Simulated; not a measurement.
**HF (triplet): trial inputs and their diagnosis**

3 inputs are run for HF (triplet) as typed; the log has to tell whether the result can be used and what must change.

Program: an electronic-structure code, Gaussian basis. Level of theory: the settings change from run to run. These are calculated values, not measurements.

8 further runs of the same task are left out: 4 that didn't finish, 4 set aside as unsound or not needed.

**1. The geometry**

The geometry is a PBE0/def2-TZVP stationary point (not a proven minimum) of the parent state, kept for this charge and spin.

2 atoms, charge 0, spin multiplicity 3.

Atoms are counted from 1 here; the program's logs count them from 0.

Bond lengths: F1–H2 0.920 Å.

**2. Try 1**

in.yaml

```yaml
crystal:
  periodic: [false, false, false]
  atoms:
    - {symbol: F, position_ang: [0.000000, 0.000000, 0.000000]}
    - {symbol: H, position_ang: [0.000000, 0.000000, 0.920000]}
basis:
  gaussian: {orbitals: cc-pVTZ}
magnetization: {spin_polarized: false, initial_magnetization: 2}
hamiltonian: {xc: hf}
scf: {lower_state_search: light}
multiplicity: 3
output: {orbitals: {seedname: orbitals}}
```

On the command line:

```console
> dft run in.yaml --threads 1 --pin off --events-out ev --progress --plain --max-ram 2393MiB
```

Log:

```text
Error: YAML parse error: error: line 11 column 1: unknown field `multiplicity`, expected one of crystal, accuracy, basis, kpoints, hamiltonian, magnetization, projection, total_charge, correlation, batch, efield, external_charges, scf, relax, neb, saddle, md, ramp, phonons, dielectric, real_time, elastic, magnetic_configurations, gw, evaluate, workflow, output, checkpoint, execution
  --> <input>:11:1
   |
 9 | hamiltonian: {xc: hf}
10 | scf: {lower_state_search: light}
11 | multiplicity: 3
   | ^ unknown field `multiplicity`, expected one of crystal, accuracy, basis, kpoints, hamiltonian, magnetization, projection, total_charge, correlation, batch, efield, external_charges, scf, relax, neb, saddle, md, ramp, phonons, dielectric, real_time, elastic, magnetic_configurations, gw, evaluate, workflow, output, checkpoint, execution
12 | output: {orbitals: {seedname: orbitals}}
   |
```

It took 0.09 s on 1 thread of AMD EPYC, shared host.

What is wrong: The run was refused. The input holds a key that the program doesn't read here. Fix: remove it or spell it as the reference does.

**3. Try 2**

in.yaml

```yaml
crystal:
  periodic: [false, false, false]
  atoms:
    - {symbol: F, position_ang: [0.000000, 0.000000, 0.000000]}
    - {symbol: H, position_ang: [0.000000, 0.000000, 0.920000]}
basis:
  gaussian: {orbitals: def2-mTZVP}
magnetization: {spin_polarized: false, initial_magnetization: 2}
correlation: {method: sc_nevpt2, electrons: outside_noble_gas, active_space: {window: {electrons: 4, orbitals: 4}, states: [{multiplicity: 3, weights: [1, 1]}], root: 5}}
scf: {lower_state_search: full}
```

Launched as before.

Log:

```text
Error: the active space averages no state 5, counted from zero
```

It took 0.1 s on 1 thread of AMD EPYC, shared host.

Diagnosis: The run was refused. The root asked for lies beyond the states averaged. To mend it, average more states or name a lower root.

**4. Try 3**

in.yaml

```yaml
crystal:
  periodic: [false, false, false]
  atoms:
    - {symbol: F, position_ang: [0.000000, 0.000000, 0.000000]}
    - {symbol: H, position_ang: [0.000000, 0.000000, 0.920000]}
basis:
  gaussian: {orbitals: def2-SVP}
magnetization: {spin_polarized: false, initial_magnetization: 6}
hamiltonian: {pseudopotentials: {relativity: none}}
correlation: {method: fic_mrcisd_q, electrons: outside_noble_gas, active_space: {window: {electrons: 6, orbitals: 6}}}
```

Launched as before.

Log (excerpt; [...] marks lines left out):

```text
Functional definition: HF
  name "HF"
  cite "Fock, Z. Phys. 61, 126 (1930) doi:10.1007/BF01340294"
  parent pbe
[...]
181 factors; integrals over basis functions are off by at most 1.4e-3 eV
[...]
a density is far from that of the atoms, so the factors are made again for it
200 factors; integrals over basis functions are off by at most 1.3e-3 eV
[...]
mean field -2645.69756701 eV, -97.2275922693 hartree, gradient 3.1e-6 eV, S^2 12.000000; 8 other end points of the search recorded, 0 dependent functions left out
reference -2645.69756701 eV, -97.2275922693 hartree; 8, 2 occupied and 11, 17 virtual orbitals, 200 factors
state -2645.69756701 eV, -97.2275922693 hartree
contracted CI cycle   1: correlation 0.00000000 eV, 0.0000000000 hartree, residual 1.83e1 eV
contracted CI cycle   2: correlation -2.47673015 eV, -0.0910181543 hartree, residual 1.68e0 eV
contracted CI cycle   3: correlation -2.52636310 eV, -0.0928421315 hartree, residual 6.32e-1 eV
contracted CI cycle   4: correlation -2.53212148 eV, -0.0930537481 hartree, residual 2.16e-1 eV
contracted CI cycle   5: correlation -2.53271421 eV, -0.0930755303 hartree, residual 5.60e-2 eV
contracted CI cycle   6: correlation -2.53275346 eV, -0.0930769731 hartree, residual 1.63e-2 eV
contracted CI cycle   7: correlation -2.53275641 eV, -0.0930770814 hartree, residual 4.00e-3 eV
contracted CI cycle   8: correlation -2.53275661 eV, -0.0930770887 hartree, residual 1.03e-3 eV
state -2645.69756701 eV, -97.2275922693 hartree; corrected -2648.30023885 eV, -97.3232386952 hartree
Total energy: -2648.30023885 eV, -97.3232386952 hartree
```

It took 4.3 s on 1 thread of AMD EPYC, shared host.

**Diagnosis.** The run converged, which proves nothing about the input. Far too many unpaired electrons are asked for. Its energy belongs to the state of multiplicity 7, not to the triplet that was meant. To mend it, set initial_magnetization to that of the wanted state.

**5. Summary**

```
try                   level      ended                                                     cause    time
  1              HF/cc-pVTZ    refused  the input holds a key that the program doesn't read here  0.09 s
  2  NEVPT2(4,4)/def2-mTZVP    refused        the root asked for lies beyond the states averaged   0.1 s
  3  MRCISD+Q(6,6)/def2-SVP  converged             far too many unpaired electrons are asked for   4.3 s
```

2 refused, 1 converged. The input that converges on a wrong geometry or spin is the dangerous one: no error points at it, so geometry and ⟨S²⟩ have to be checked.
